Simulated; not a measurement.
Ge:
```cif
data_Ge2
_chemical_formula_sum 'Ge2'
_space_group_name_H-M_alt 'P 1'
_space_group_IT_number 1
_cell_length_a 4.01339
_cell_length_b 4.01339
_cell_length_c 4.01339
_cell_angle_alpha 60.000
_cell_angle_beta 60.000
_cell_angle_gamma 60.000
loop_
_space_group_symop_operation_xyz
  'x, y, z'
loop_
_atom_site_label
_atom_site_type_symbol
_atom_site_fract_x
_atom_site_fract_y
_atom_site_fract_z
_atom_site_occupancy
Ge1 Ge 0.50000 0.50000 0.50000 1
Ge2 Ge 0.75000 0.75000 0.75000 1
```

Relaxed with PBEsol.

Which orbitals make up the states near the Fermi level in DFT-PBEsol with PAW potentials?

Within 0.5 eV of the Fermi level: Ge 4p 83 %, Ge 4s 15 %. Projections are on Löwdin-orthogonalised atomic valence shells; empty p or d shells of many metals are not among them.

Tabulate the density of states.

States/eV per cell of 2 atoms, in 0.25 eV bins, energy from the Fermi level.

```csv
E (eV),total,Ge 4p,Ge 4s
-7.85,0.68,0.27,0.40
-7.60,1.17,0.56,0.60
-7.35,0.85,0.41,0.43
-7.10,0.63,0.30,0.33
-6.85,0.51,0.24,0.27
-6.60,0.43,0.20,0.22
-6.35,0.37,0.17,0.19
-6.10,0.32,0.15,0.17
-5.85,0.28,0.13,0.14
-5.60,0.24,0.12,0.12
-5.35,0.21,0.10,0.11
-5.10,0.18,0.09,0.09
-4.85,0.16,0.08,0.08
-4.60,0.14,0.07,0.07
-4.35,0.61,0.54,0.07
-4.10,1.34,1.24,0.09
-3.85,1.08,0.98,0.09
-3.60,1.06,0.97,0.09
-3.35,1.15,1.05,0.09
-3.10,1.42,1.33,0.08
-2.85,1.47,1.39,0.07
-2.60,1.40,1.32,0.07
-2.35,1.32,1.26,0.06
-2.10,1.25,1.20,0.05
-1.85,1.19,1.14,0.04
-1.60,1.13,1.09,0.03
-1.35,0.88,0.85,0.02
-1.10,0.56,0.54,0.01
-0.85,0.39,0.37,0.01
-0.60,0.26,0.26,0.00
-0.35,0.16,0.16,0.00
-0.10,0.04,0.04,0.00
0.15,0.01,0.01,0.01
0.40,0.08,0.04,0.04
0.65,0.31,0.18,0.12
0.90,0.63,0.37,0.21
1.15,0.93,0.56,0.30
1.40,1.28,0.80,0.39
1.65,1.82,1.15,0.53
1.90,1.44,0.92,0.40
2.15,0.99,0.63,0.27
2.40,0.91,0.59,0.22
2.65,1.07,0.70,0.26
2.90,0.95,0.66,0.19
3.15,0.90,0.68,0.14
3.40,1.75,1.36,0.16
3.65,1.56,1.21,0.14
3.90,1.21,0.94,0.10
4.15,1.05,0.81,0.09
4.40,1.12,0.83,0.08
4.65,1.53,1.07,0.09
```

Space group Fd-3m (diamond). Symmetry was held in the PBEsol relaxation. The measured gap is 0.79 eV (static lattice; measured zero-point renormalisation of 52 meV added back; as given in Anna Miglio, Véronique Brousseau-Couture, Emile Godbout et al., npj Computational Materials (2020), arXiv:2011.12765), which this level misses. Spin–orbit coupling is left out wherever it is not named.

Potentials: the later of the program's two PAW sets.
